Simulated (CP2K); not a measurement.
# doublet [NH4]2+, step by step

Aim: energy and forces (doublet [NH4]2+, U-r2SCAN/ccGRB-D), then energy and forces (singlet [NH4]+, r2SCAN/ccGRB-T), then energy and forces (doublet [NH4]2+, U-r2SCAN/ccGRB-T), then energy and forces (singlet [NH4]+, r2SCAN/ccGRB-Q), then energy and gradient (doublet [NH4]2+, U-r2SCAN/ccGRB-Q) of H4N. 

Program for the calculation: CP2K 2026.2.

**Experimental background.**

The rotational data for the gas-phase ion belong to the deuterated isotopologue $\mathrm{NH_3D^+}$, a prolate symmetric top. Its ground-state constant is $B_0 = 131412.1315 \pm 0.013$ MHz ($1\sigma$), from millimetre-wave action spectroscopy of ions in a 4 K trap, fitted together with earlier ro-vibrational data [2]. The $J_K = 1_0$–$0_0$ frequency, equal to $2B_0 - 4D_J$, is $262817 \pm 6$ MHz ($3\sigma$), derived from infrared laser spectra, in a discharge, of the isotopologue's $\nu_4$ band, which is an N–H stretch and not the bend that carries this label in $\mathrm{NH_4^+}$ [1]. Zero-point motion places $B_0$ slightly below the equilibrium constant.

The vibrational values come from infrared spectra of ions in ices. The $\nu_4$ bend lies near 1450 cm$^{-1}$ in unphotolysed HNCO/NH$_3$ ice warmed to 120 K [4], near 1475 cm$^{-1}$ in photolysed H$_2$O/CO$_2$/NH$_3$/O$_2$ ices at 160 K [4], and near 1490 cm$^{-1}$ in ion-irradiated H$_2$O:NH$_3$:CO ice at 13 K [3]. Differences in matrix, counterion and temperature may explain the spread. A broad feature at 3000 cm$^{-1}$ in the HNCO/NH$_3$ ice is assigned to $\nu_1$, following earlier literature, and blends with overtones and combinations [4]. That stretch is infrared-inactive in the free tetrahedral ion, so the feature is a doubtful measure of its frequency.

Sources

[1] "Improved determination of the 1(0)-0(0) rotational frequency of NH3D+ from the high resolution spectrum of the v4 infrared band" (2013, arXiv:1306.3792)
[2] "Laboratory rotational ground state transitions of NH$_3$D$^+$ and CF$^+$" (2016, arXiv:1607.02369)
[3] "Radiolysis of ammonia-containing ices by energetic, heavy and highly charged ions inside dense astrophysical environments" (2009, arXiv:0910.3595)
[4] "Origin of the 6.85 micron band near young stellar objects: The ammonium ion (NH4+) revisited" (2002, arXiv:astro-ph/0212230)

The runs below aren't set against these values.

**1. The molecule**

[NH4]2+: 5 atoms, total charge +2, spin state doublet. SMILES of the parent species: `[NH4+]`. The coordinates come from a PBE0-D4/def2-TZVP relaxation. That shape belongs to the parent species and isn't relaxed for this state.

Bond lengths: N1–H2 1.024 Å, N1–H3 1.024 Å, N1–H4 1.024 Å, N1–H5 1.024 Å. Angles: H2–N1–H3 109.5°, H2–N1–H4 109.5°, H2–N1–H5 109.5°, H3–N1–H4 109.5°, H3–N1–H5 109.5°, H4–N1–H5 109.5°.

**2. Energy and forces at U-r2SCAN/ccGRB-D (core potential) (run 1)**

molecule.xyz

```xyz
5

N      0.000010     0.000010     0.000000
H      0.453330    -0.447860     0.801010
H     -0.972430     0.216180     0.235210
H      0.023940    -0.633460    -0.803650
H      0.495160     0.865130    -0.232580
```

run.inp

```
&GLOBAL
   PROJECT run
   RUN_TYPE ENERGY_FORCE
   PRINT_LEVEL MEDIUM
&END GLOBAL

&FORCE_EVAL
   METHOD Quickstep
   &DFT
      BASIS_SET_FILE_NAME BASIS_ccGRB_UZH
      POTENTIAL_FILE_NAME POTENTIAL_UZH
      CHARGE 2
      MULTIPLICITY 2
      UKS T
      &QS
         METHOD GPW
         EPS_DEFAULT 1.0E-10
      &END QS
      &MGRID
         CUTOFF 500
         REL_CUTOFF 50
         NGRIDS 4
      &END MGRID
      &POISSON
         PERIODIC NONE
         POISSON_SOLVER WAVELET
      &END POISSON
      &SCF
         SCF_GUESS ATOMIC
         EPS_SCF 1.0E-06
         MAX_SCF 40
         &OT
            MINIMIZER DIIS
            PRECONDITIONER FULL_ALL
         &END OT
         &OUTER_SCF
            EPS_SCF 1.0E-06
            MAX_SCF 8
         &END OUTER_SCF
      &END SCF
      &XC
         &XC_FUNCTIONAL
            &MGGA_X_R2SCAN
            &END MGGA_X_R2SCAN
            &MGGA_C_R2SCAN
            &END MGGA_C_R2SCAN
         &END XC_FUNCTIONAL
      &END XC
      &PRINT
         &MOMENTS
            PERIODIC F
            REFERENCE COM
            MAX_MOMENT 1
         &END MOMENTS
         &MO_CUBES
            NLUMO 5
            NHOMO -1
            WRITE_CUBE F
         &END MO_CUBES
         &HIRSHFELD OFF
         &END HIRSHFELD
      &END PRINT
   &END DFT
   &SUBSYS
      &CELL
         ABC 9.8 9.8 9.8
         PERIODIC NONE
      &END CELL
      &TOPOLOGY
         COORD_FILE_NAME molecule.xyz
         COORD_FILE_FORMAT XYZ
         &CENTER_COORDINATES
         &END CENTER_COORDINATES
      &END TOPOLOGY
      &KIND N
         BASIS_SET ccGRB-D-q5
         POTENTIAL GTH-SCAN-q5
      &END KIND
      &KIND H
         BASIS_SET ccGRB-D-q1
         POTENTIAL GTH-SCAN-q1
      &END KIND
   &END SUBSYS
   &PRINT
      &FORCES ON
      &END FORCES
   &END PRINT
&END FORCE_EVAL
```

On the command line:

```bash
OMP_NUM_THREADS=2 cp2k.psmp run.inp > run.out
```

The program printed:

```text
CP2K| version string:                                       CP2K version 2026.2
[...]
 GLOBAL| Method name                                                        CP2K
[...]
 GLOBAL| Run type                                                   ENERGY_FORCE
[...]
 DFT| Spin unrestricted (spin-polarized) Kohn-Sham calculation               UKS
 DFT| Multiplicity                                                             2
[...]
 DFT| Charge                                                                   2
[...]
 FUNCTIONAL| MGGA_X_R2SCAN:
[...]
 FUNCTIONAL| MGGA_C_R2SCAN:
[...]
 QS| Method:                                                                 GPW
[...]
 QS| Density cutoff [a.u.]:                                                250.0
[...]
 QS| Relative density cutoff [a.u.]:                                        25.0
[...]
                             - Atoms:                                          5
[...]
                             - Spherical basis functions:                     33
[...]
 Number of electrons:                                                          4
[...]
     1 OT DIIS     0.15E+00    4.0     0.22035773       -10.0264252136 -1.00E+01
[...]
    19 OT DIIS     0.15E+00    3.6     0.00000088       -11.0602180082 -1.29E-09
  *** SCF run converged in    19 steps ***
[...]
  Overlap energy of the core charge distribution:               0.00000028992384
  Self energy of the core charge distribution:                -30.39101271368682
  Core Hamiltonian energy:                                      8.65138994422883
  Hartree energy:                                              14.01332843127164
  Exchange-correlation energy:                                 -3.33392395990594
  Total energy:                                               -11.06021800816846
[...]
 ENERGY| Total FORCE_EVAL ( QS ) energy [hartree]            -11.060218008197744
[...]
```

Wall time 3.7 min (2 threads of Arm Neoverse V1, shared host); peak memory 1.4 GiB.

**3. Singlet [NH4]+: energy and gradient at r2SCAN/ccGRB-T (core potential) (run 2)**

molecule.xyz is that of step 2.

mol.inp

```
&GLOBAL
    PROJECT_NAME mol
    RUN_TYPE ENERGY_FORCE
    PRINT_LEVEL MEDIUM
&END
&FORCE_EVAL
    METHOD QS
    &DFT
        BASIS_SET_FILE_NAME BASIS_ccGRB_UZH
        POTENTIAL_FILE_NAME POTENTIAL_UZH
        CHARGE 1
        &QS
            METHOD GPW
            EPS_DEFAULT 1.0E-10
        &END
        &MGRID
            CUTOFF 500
            REL_CUTOFF 50
            NGRIDS 4
        &END
        &POISSON
            PERIODIC NONE
            POISSON_SOLVER WAVELET
        &END
        &SCF
            SCF_GUESS ATOMIC
            EPS_SCF 1.0E-06
            MAX_SCF 30
            &OT
                MINIMIZER DIIS
                PRECONDITIONER FULL_SINGLE_INVERSE
            &END
            &OUTER_SCF
                EPS_SCF 1.0E-06
                MAX_SCF 10
            &END
        &END
        &XC
            &XC_FUNCTIONAL
                &MGGA_X_R2SCAN
                &END
                &MGGA_C_R2SCAN
                &END
            &END
        &END
        &PRINT
            &MOMENTS
                PERIODIC F
                REFERENCE COM
                MAX_MOMENT 1
            &END
            &MO_CUBES
                NLUMO 3
                NHOMO -1
                WRITE_CUBE F
            &END
            &HIRSHFELD OFF
            &END
        &END
    &END
    &SUBSYS
        &CELL
            ABC 9.8 9.8 9.8
            PERIODIC NONE
        &END
        &TOPOLOGY
            COORD_FILE_NAME molecule.xyz
            COORD_FILE_FORMAT XYZ
            &CENTER_COORDINATES
            &END
        &END
        &KIND N
            BASIS_SET ccGRB-T-q5
            POTENTIAL GTH-SCAN-q5
        &END
        &KIND H
            BASIS_SET ccGRB-T-q1
            POTENTIAL GTH-SCAN-q1
        &END
    &END
    &PRINT
        &FORCES ON
        &END
    &END
&END
```

On the command line:

```bash
OMP_NUM_THREADS=2 cp2k.psmp mol.inp > mol.out
```

The program printed:

```text
CP2K| version string:                                       CP2K version 2026.2
[...]
 GLOBAL| Method name                                                        CP2K
[...]
 GLOBAL| Run type                                                   ENERGY_FORCE
[...]
 DFT| Spin restricted Kohn-Sham (RKS) calculation                            RKS
 DFT| Multiplicity                                                             1
[...]
 DFT| Charge                                                                   1
[...]
 FUNCTIONAL| MGGA_X_R2SCAN:
[...]
 FUNCTIONAL| MGGA_C_R2SCAN:
[...]
 QS| Method:                                                                 GPW
[...]
 QS| Density cutoff [a.u.]:                                                250.0
[...]
 QS| Relative density cutoff [a.u.]:                                        25.0
[...]
                             - Atoms:                                          5
[...]
                             - Spherical basis functions:                     85
[...]
 Number of electrons:                                                          8
[...]
     1 OT DIIS     0.80E-01    2.6     0.26288269       -11.0283928762 -1.10E+01
[...]
    14 OT DIIS     0.80E-01    2.2     0.00000097       -12.0699198201  7.79E-10
  *** SCF run converged in    14 steps ***
[...]
  Overlap energy of the core charge distribution:               0.00000028992384
  Self energy of the core charge distribution:                -30.39101271368682
  Core Hamiltonian energy:                                      9.11873915861036
  Hartree energy:                                              12.94147680420536
  Exchange-correlation energy:                                 -3.73912335920261
  Total energy:                                               -12.06991982014988
[...]
 ENERGY| Total FORCE_EVAL ( QS ) energy [hartree]            -12.069919819676469
[...]
```

It took 36 s on 2 threads of Arm Neoverse V1, shared host; peak memory 1 GiB.

Runs 3 to 4 aren't shown in full; the table further down has their settings and results.

**4. Energy and forces at U-r2SCAN/ccGRB-Q (core potential) (run 5)**

molecule.xyz is that of step 3.

qs.inp

```
&GLOBAL
   PROJECT_NAME qs
   RUN_TYPE ENERGY_FORCE
   PRINT_LEVEL MEDIUM
&END

&FORCE_EVAL
   METHOD QUICKSTEP
   &DFT
      BASIS_SET_FILE_NAME BASIS_ccGRB_UZH
      POTENTIAL_FILE_NAME POTENTIAL_UZH
      CHARGE 2
      MULTIPLICITY 2
      UKS T
      &QS
         METHOD GPW
         EPS_DEFAULT 1.0E-10
      &END
      &MGRID
         CUTOFF 500
         REL_CUTOFF 50
         NGRIDS 4
      &END
      &POISSON
         PERIODIC NONE
         POISSON_SOLVER WAVELET
      &END
      &SCF
         SCF_GUESS ATOMIC
         EPS_SCF 1.0E-06
         MAX_SCF 40
         &OT
            MINIMIZER DIIS
            PRECONDITIONER FULL_ALL
         &END
         &OUTER_SCF
            EPS_SCF 1.0E-06
            MAX_SCF 8
         &END
      &END
      &XC
         &XC_FUNCTIONAL
            &MGGA_X_R2SCAN
            &END
            &MGGA_C_R2SCAN
            &END
         &END
      &END
      &PRINT
         &MOMENTS
            PERIODIC F
            REFERENCE COM
            MAX_MOMENT 1
         &END
         &MO_CUBES
            NLUMO 5
            NHOMO -1
            WRITE_CUBE F
         &END
         &HIRSHFELD OFF
         &END
      &END
   &END
   &SUBSYS
      &CELL
         ABC 9.8 9.8 9.8
         PERIODIC NONE
      &END
      &TOPOLOGY
         COORD_FILE_NAME molecule.xyz
         COORD_FILE_FORMAT XYZ
         &CENTER_COORDINATES
         &END
      &END
      &KIND N
         BASIS_SET ccGRB-Q-q5
         POTENTIAL GTH-SCAN-q5
      &END
      &KIND H
         BASIS_SET ccGRB-Q-q1
         POTENTIAL GTH-SCAN-q1
      &END
   &END
   &PRINT
      &FORCES ON
      &END
   &END
&END
```

On the command line:

```bash
OMP_NUM_THREADS=2 cp2k.psmp -i qs.inp > qs.out 2>&1
```

The program printed:

```text
CP2K| version string:                                       CP2K version 2026.2
[...]
 GLOBAL| Method name                                                        CP2K
[...]
 GLOBAL| Run type                                                   ENERGY_FORCE
[...]
 DFT| Spin unrestricted (spin-polarized) Kohn-Sham calculation               UKS
 DFT| Multiplicity                                                             2
[...]
 DFT| Charge                                                                   2
[...]
 FUNCTIONAL| MGGA_X_R2SCAN:
[...]
 FUNCTIONAL| MGGA_C_R2SCAN:
[...]
 QS| Method:                                                                 GPW
[...]
 QS| Density cutoff [a.u.]:                                                250.0
[...]
 QS| Relative density cutoff [a.u.]:                                        25.0
[...]
                             - Atoms:                                          5
[...]
                             - Spherical basis functions:                    174
[...]
 Number of electrons:                                                          4
[...]
     1 OT DIIS     0.15E+00    4.0     0.13590973        -9.3611684810 -9.36E+00
[...]
     4 OT DIIS     0.15E+00    3.9     0.00000083       -11.1092545914 -8.78E-10
  *** SCF run converged in     4 steps ***
[...]
  Overlap energy of the core charge distribution:               0.00000028992384
  Self energy of the core charge distribution:                -30.39101271368682
  Core Hamiltonian energy:                                      8.76616111295127
  Hartree energy:                                              13.87654570824311
  Exchange-correlation energy:                                 -3.36094898881894
  Total energy:                                               -11.10925459138755
[...]
 ENERGY| Total FORCE_EVAL ( QS ) energy [hartree]            -11.109254590259985
[...]
```

It took 3.1 min on 2 threads of Arm Neoverse V1, shared host; peak memory 1.4 GiB.

**5. Overview of the runs**

```tsv
run	level	iteration cap	ot preconditioner	partner	energy (Eh)	HOMO energy (eV)	LUMO energy (eV)	⟨S²⟩	wall time
1	U-r2SCAN/ccGRB-D (core potential)	40	FULL_ALL	cation	-11.060218	-32.85	-31.08	0.753	3.7 min
2	r2SCAN/ccGRB-T (core potential)	30	FULL_SINGLE_INVERSE	base	-12.069920	-21.43	-5.69	–	36 s
3	U-r2SCAN/ccGRB-T (core potential)	40	FULL_ALL	cation	-11.104215	-32.80	-30.97	0.753	2 min
4	r2SCAN/ccGRB-Q (core potential)	30	FULL_SINGLE_INVERSE	base	-12.075032	-21.44	-5.69	–	47 s
5	U-r2SCAN/ccGRB-Q (core potential)	40	FULL_ALL	cation	-11.109255	-32.81	-30.98	0.753	3.1 min
```

**6. Summary of results**

| quantity | value |
| --- | --- |
| run 5, U-r2SCAN/ccGRB-Q: total energy | -11.10925 Eh |
| run 5, U-r2SCAN/ccGRB-Q: HOMO energy (highest over α and β) | -32.81 eV |
| run 5, U-r2SCAN/ccGRB-Q: LUMO energy (lowest over α and β) | -30.98 eV |
| run 5, U-r2SCAN/ccGRB-Q: ⟨S²⟩ | 0.753 |
| run 5, U-r2SCAN/ccGRB-Q: largest force on an atom | 4.998 eV/Å |
| vertical ionisation energy (to the doublet dication), r2SCAN/ccGRB-T | 26.278 eV |
| vertical ionisation energy (to the doublet dication), r2SCAN/ccGRB-Q | 26.280 eV |

**Reading.** At r2SCAN/ccGRB-T: removing an electron at fixed nuclei costs 26.28 eV (606 kcal/mol). At r2SCAN/ccGRB-Q: the vertical ionisation energy comes to 26.28 eV (2536 kJ/mol). −ε(HOMO) before ionisation, 21.44 eV, is 4.84 eV below this ionisation energy. All runs together took 10 min, the longest 3.7 min.
